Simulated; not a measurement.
TiPbO₃ (cubic perovskite): measured values beside static-lattice DFT from the program (plane waves, PAW), each functional on its own relaxed cell.

Basis and source of the measured values:
- a, V: 0 K or low temperature; 0 K; cubic phase extrapolated to 0 K; as given in D. I. Bilc, R. Orlando, R. Shaltaf et al., Physical Review B (2008), arXiv:0805.0753

```json
[
 {"quantity": "a (Å)", "measured": "3.930", "HSE06": "3.923", "LDA": "3.885", "r²SCAN": "3.936"},
 {"quantity": "V (Å³/atom)", "measured": "12.14", "HSE06": "12.07", "LDA": "11.72", "r²SCAN": "12.19"}
]
```

Where the basis is not the static lattice, differences also hold thermal and zero-point effects, which the calculations leave out.

Not the usual ambient phase: TiPbO3, cubic perovskite. Unstable at this level: TiPbO3, cubic perovskite with LDA; TiPbO3, cubic perovskite with r²SCAN. All cells were relaxed under the symmetry of their starts (and spin orders); stability against distortions was not tested throughout. Rows with no word on spin ran without spin polarisation. Spin–orbit coupling is left out wherever it is not named.

Potentials: the earlier of the program's two PAW sets. The files were generated under PBE; for other functionals the program regenerates the frozen cores, and for LDA and PBEsol the local potential too.

The program is a plane-wave DFT code.
